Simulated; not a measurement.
With DFT-PBE with PAW potentials, SiNi3 in the Cu3Au type structure (Pm-3m) relaxes to a = 3.506 Å. Si has 12 nearest neighbours from 2.48 Å (cuboctahedral); Ni has 12 nearest neighbours from 2.48 Å (cuboctahedral). Against the elements it lies at -0.46 eV/atom, with no fitted shifts.

Electronic character: metallic (no gap). The magnetic state found is non-magnetic (starting moments vanished).

The bulk modulus is 213 GPa.

Measured, for comparison: a (Å) 3.510 [temperature not stated; as given in Metallic Nickel Silicides: Experiments and Theory for NiSi and First Principles Calculations for Other Phases, arXiv:1602.05840] against 3.506. The calculation is for a static lattice.

Symmetry was held in the PBE relaxation. The workflow began spin-polarised and lost its moments. The references are the lowest solids computed at this level, not always the standard phases.

Potentials: the later of the program's two PAW sets.
